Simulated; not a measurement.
Results of revPBE (PAW) for wurtzite BeO.

Numerical settings: plane-wave cutoff 520 eV, 18×18×8 k mesh (along the axes of the cell as run), Fermi–Dirac smearing 0.01 eV, scalar-relativistic PAW data made under PBE.

Shape and atoms are relaxed at each volume.

The direct gap at Γ against volume; x = 100 ln(V/7.147 Å³). One gap is withheld.

| V (Å³/atom) | x | gap (eV) |
|---|---|---|
| 6.861 | -4.08 | 7.737 |
| 7.004 | -2.02 | 7.525 |
| 7.147 | 0.00 | 7.321 |
| 7.290 | 1.98 | 7.122 |
| 7.433 | 3.92 | ? |

Q: Fit a straight line to the rows shown, give the volume deformation potential and predict the withheld gap.

A: Means of the 4 rows: x̄ = -1.030, ȳ = 7.4262 eV. Σ(x − x̄)(y − ȳ) = -2.0698 and Σ(x − x̄)² = 20.404, so the slope is -0.1014 eV per unit of x, and dE_g/d ln V = -10.1 eV. At x = 3.92: 7.4262 + (-0.1014) × (3.92 − (-1.030)) = 6.924 eV. The run gives 6.932 eV, 0.008 eV above the line, as the curve bends the same way over all rows.

Measured, for comparison: band gap 11.29 eV (zero-point renormalisation of 699 meV (computed, non-adiabatic AHC, without the lattice-expansion part) added back here; inputs from Miglio et al. (2020), arXiv:2011.12765). Computed (rounded) less measured: band gap -3.97 eV.

Note: the bulk modulus comes from volumes at which shape and atoms were relaxed.

The program is a quantum-chemistry and plane-wave code.
